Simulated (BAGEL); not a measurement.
**C5H6 (Cyclopropylacetylene): PBE0/def2-SVP (density fitting with cc-pvqz-jkfit)**

What is the energy change on altering one bond length of C5H6 (Cyclopropylacetylene) at PBE0/def2-SVP (density fitting with cc-pvqz-jkfit)? 

The results are computed with BAGEL 1.2.2.

1 further run of the same task is left out (set aside as unsound or not needed). Runs told in other sessions of the task aren't counted.

**Experimental background.**

NIST CCCBDB quotes, for the gas: dipole moment 0.89 D.

The runs below are set against these values where they give the same quantity.

**1. The system as given**

The species is C5H6 (11 atoms), meant as a singlet with charge 0. As SMILES, `C#CC1CC1`. Geometry: relaxed at PBE0-D4/def2-TZVP.

Bond lengths: C1–C2 1.202 Å, C2–C3 1.431 Å, C3–C4 1.509 Å, C3–C5 1.509 Å, C4–C5 1.490 Å, C1–H6 1.064 Å, C3–H7 1.085 Å, C4–H8 1.082 Å, C4–H9 1.082 Å, C5–H10 1.082 Å, C5–H11 1.082 Å. Some angles: C1–C2–C3 179.7°, C2–C3–C4 119.7°, C2–C3–C5 119.7°, C4–C3–C5 59.2°, C3–C4–C5 60.4°, C3–C5–C4 60.4°, C2–C1–H6 179.9°, C2–C3–H7 114.7°, C4–C3–H7 116.2°, C5–C3–H7 116.2°.

**2. The energy at PBE0/def2-SVP (density fitting with cc-pvqz-jkfit)**

job.json reads:

```json
{ "bagel" : [

{
  "title" : "molecule",
  "basis" : "svp",
  "df_basis" : "cc-pvqz-jkfit",
  "angstrom" : true,
  "geometry" : [
    { "atom" : "C", "xyz" : [   -0.880050,    2.330670,    0.192200 ] },
    { "atom" : "C", "xyz" : [   -0.254180,    1.307990,    0.273320 ] },
    { "atom" : "C", "xyz" : [    0.486500,    0.087680,    0.365950 ] },
    { "atom" : "C", "xyz" : [   -0.242610,   -1.233110,    0.349850 ] },
    { "atom" : "C", "xyz" : [    0.570800,   -0.827780,   -0.830320 ] },
    { "atom" : "H", "xyz" : [   -1.432660,    3.237020,    0.121880 ] },
    { "atom" : "H", "xyz" : [    1.369910,    0.139390,    0.993060 ] },
    { "atom" : "H", "xyz" : [    0.137270,   -2.012830,    0.997560 ] },
    { "atom" : "H", "xyz" : [   -1.320260,   -1.192890,    0.263260 ] },
    { "atom" : "H", "xyz" : [    1.516390,   -1.325460,   -1.003400 ] },
    { "atom" : "H", "xyz" : [    0.048890,   -0.510660,   -1.723360 ] }
  ]
},
{ "title" : "ks", "xc_func" : "pbe0" },
{ "title" : "print", "file" : "orbitals.molden", "orbitals" : true }

]}
```

Launch:

```bash
$ BAGEL_NUM_THREADS=1 BAGEL job.json > job.out
```

Log:

```text
* using 1 threads per process

  ===============================================================
  ===============================================================

  *** Geometry ***

  { "atom" : "C", "xyz" : [     -1.663053,      4.404328,      0.363205 ] },
  { "atom" : "C", "xyz" : [     -0.480331,      2.471743,      0.516500 ] },
  { "atom" : "C", "xyz" : [      0.919352,      0.165691,      0.691545 ] },
  { "atom" : "C", "xyz" : [     -0.458466,     -2.330240,      0.661121 ] },
  { "atom" : "C", "xyz" : [      1.078656,     -1.564277,     -1.569077 ] },
  { "atom" : "H", "xyz" : [     -2.707335,      6.117081,      0.230320 ] },
  { "atom" : "H", "xyz" : [      2.588755,      0.263409,      1.876611 ] },
  { "atom" : "H", "xyz" : [      0.259403,     -3.803697,      1.885115 ] },
  { "atom" : "H", "xyz" : [     -2.494930,     -2.254235,      0.497489 ] },
  { "atom" : "H", "xyz" : [      2.865562,     -2.504756,     -1.896151 ] },
  { "atom" : "H", "xyz" : [      0.092389,     -0.965008,     -3.256678 ] },

  Number of auxiliary basis functions:      836

  Since a DF basis is specified, we compute 2- and 3-index integrals:
    o Being stored without compression. Storage requirement is 0.067 GB

  Number of basis functions:      100
  Number of electrons      :       36

    * METHOD: MOLECULE                             0.89

  *** Kohn-Sham DFT ***

    * Removing 21881 points whose weight is below 1.00e-10
    * Grid points: 142085

  === Nuclear Repulsion ===
   148.0693349678

       - DIIS with orbital gradients will be used.

  === KS iteration (pbe0 / svp) ===
      0       -157.19132257          0.14112537           0.57
      1       -140.14807658          0.15313560           0.56
      2       -150.08162753          0.15681449           0.56
      3       -183.63789491          0.08664255           0.57
      4       -191.41176356          0.05662651           0.56
      5       -192.94757912          0.03228008           0.55
      6       -192.95050869          0.03285073           0.56
      7       -193.37166622          0.02133531           0.55
      8       -193.64812478          0.00467719           0.58
      9       -193.65856253          0.00157872           0.54
     10       -193.65996871          0.00046891           0.55
     11       -193.66009207          0.00007317           0.56
     12       -193.66009538          0.00002894           0.55
     13       -193.66009581          0.00001112           0.55
     14       -193.66009589          0.00000159           0.56
     15       -193.66009589          0.00000078           0.58
     16       -193.66009589          0.00000015           0.54
     17       -193.66009589          0.00000006           0.58
     18       -193.66009589          0.00000002           0.58
     19       -193.66009589          0.00000001           0.54
    * SCF iteration converged.

    * Permanent dipole moment:
           (   -0.115706,     0.335717,     0.035366) a.u.

    * METHOD: KS                                  12.22

    * METHOD: PRINT                                0.03

  ===============================================================
```

Run time: 14 s. Hardware: 1 thread of Arm Neoverse V1, shared host; peak memory 0.65 GiB.

**3. The distorted shape, same level**

calc.json reads:

```json
{ "bagel": [

{
  "title": "molecule",
  "basis": "svp",
  "df_basis": "cc-pvqz-jkfit",
  "angstrom": true,
  "geometry": [
    { "atom": "C", "xyz": [      -1.472590,       3.306911,       0.118097 ] },
    { "atom": "C", "xyz": [      -0.846720,       2.284231,       0.199217 ] },
    { "atom": "C", "xyz": [       0.486500,       0.087680,       0.365950 ] },
    { "atom": "C", "xyz": [      -0.242610,      -1.233110,       0.349850 ] },
    { "atom": "C", "xyz": [       0.570800,      -0.827780,      -0.830320 ] },
    { "atom": "H", "xyz": [      -2.025200,       4.213261,       0.047777 ] },
    { "atom": "H", "xyz": [       1.369910,       0.139390,       0.993060 ] },
    { "atom": "H", "xyz": [       0.137270,      -2.012830,       0.997560 ] },
    { "atom": "H", "xyz": [      -1.320260,      -1.192890,       0.263260 ] },
    { "atom": "H", "xyz": [       1.516390,      -1.325460,      -1.003400 ] },
    { "atom": "H", "xyz": [       0.048890,      -0.510660,      -1.723360 ] }
  ]
},

{ "title": "ks", "xc_func": "pbe0" },

{ "title": "print", "file": "orbitals.molden", "orbitals": true }

]}
```

Launch:

```bash
$ BAGEL_NUM_THREADS=1 BAGEL calc.json > calc.out
```

Log:

```text
* using 1 threads per process

  ===============================================================
  ===============================================================

  *** Geometry ***

  { "atom" : "C", "xyz" : [     -2.782792,      6.249156,      0.223171 ] },
  { "atom" : "C", "xyz" : [     -1.600069,      4.316571,      0.376466 ] },
  { "atom" : "C", "xyz" : [      0.919352,      0.165691,      0.691545 ] },
  { "atom" : "C", "xyz" : [     -0.458466,     -2.330240,      0.661121 ] },
  { "atom" : "C", "xyz" : [      1.078656,     -1.564277,     -1.569077 ] },
  { "atom" : "H", "xyz" : [     -3.827073,      7.961909,      0.090285 ] },
  { "atom" : "H", "xyz" : [      2.588755,      0.263409,      1.876611 ] },
  { "atom" : "H", "xyz" : [      0.259403,     -3.803697,      1.885115 ] },
  { "atom" : "H", "xyz" : [     -2.494930,     -2.254235,      0.497489 ] },
  { "atom" : "H", "xyz" : [      2.865562,     -2.504756,     -1.896151 ] },
  { "atom" : "H", "xyz" : [      0.092389,     -0.965008,     -3.256678 ] },

  Number of auxiliary basis functions:      836

  Since a DF basis is specified, we compute 2- and 3-index integrals:
    o Being stored without compression. Storage requirement is 0.067 GB

  Number of basis functions:      100
  Number of electrons      :       36

    * METHOD: MOLECULE                             0.90

  *** Kohn-Sham DFT ***

    * Removing 20180 points whose weight is below 1.00e-10
    * Grid points: 143786

  === Nuclear Repulsion ===
   130.2812654056

       - DIIS with orbital gradients will be used.

  === KS iteration (pbe0 / svp) ===
      0       -146.67079010          0.12302435           0.62
      1       -102.37904510          0.10105110           0.58
      2        -96.53910809          0.16126233           0.58
      3       -155.71441373          0.11952300           0.60
      4       -159.72634801          0.11134031           0.62
      5       -159.64692670          0.11027340           0.59
      6       -161.13305648          0.10704174           0.58
      7        -81.38906740          0.12337560           0.59
      8       -174.46307952          0.08931938           0.58
      9       -192.58859275          0.03480255           0.58
     10       -192.04279418          0.04138218           0.58
     11       -193.24335395          0.01609856           0.57
     12       -193.39561402          0.00898050           0.58
     13       -193.47049033          0.00211429           0.58
     14       -193.47298724          0.00114652           0.60
     15       -193.47410709          0.00022335           0.56
     16       -193.47413239          0.00010305           0.57
     17       -193.47413762          0.00003968           0.58
     18       -193.47413873          0.00001443           0.59
     19       -193.47413887          0.00000290           0.61
     20       -193.47413887          0.00000350           0.62
     21       -193.47413888          0.00000076           0.59
     22       -193.47413888          0.00000022           0.61
     23       -193.47413888          0.00000018           0.57
     24       -193.47413888          0.00000005           0.58
     25       -193.47413888          0.00000003           0.60
     26       -193.47413888          0.00000001           0.60
     27       -193.47413888          0.00000001           0.60
     28       -193.47413888          0.00000000           0.59
    * SCF iteration converged.

    * Permanent dipole moment:
           (   -0.525907,     1.323340,     0.091050) a.u.

    * METHOD: KS                                  18.18

    * METHOD: PRINT                                0.03

  ===============================================================
```

It took 20 s on 1 thread of Arm Neoverse V1, shared host; peak memory 0.66 GiB.

**4. What came out**

At PBE0/def2-SVP (density fitting with cc-pvqz-jkfit):

| quantity | value |
| --- | --- |
| first shape: total energy | -193.66010 Eh |
| first shape: dipole moment | 0.91 D |
| first shape: HOMO energy | -7.15 eV |
| first shape: LUMO energy | 1.20 eV |
| first shape: HOMO–LUMO gap | 8.35 eV |
| distorted shape: total energy | -193.47414 Eh |
| distorted shape: dipole moment | 3.63 D |
| distorted shape: HOMO energy | -7.33 eV |
| distorted shape: LUMO energy | -3.34 eV |
| distorted shape: HOMO–LUMO gap | 3.99 eV |
| energy change with the C2–C3 bond stretched from 1.431 to 2.575 Å | 5.060 eV |

In words: One bond (distorted shape) is far stretched, which a spin-restricted single reference describes badly; a broken-symmetry solution may lie lower. With the C2–C3 bond stretched from 1.431 to 2.575 Å the energy rises by 5.06 eV (488 kJ/mol). The first shape isn't relaxed at this level, so the change isn't measured from a minimum. A restricted reference can't describe the breaking bond well at this length. The measured dipole moment is 0.89 D (NIST CCCBDB); the computed value is 0.02 D (1.9 %) too high.
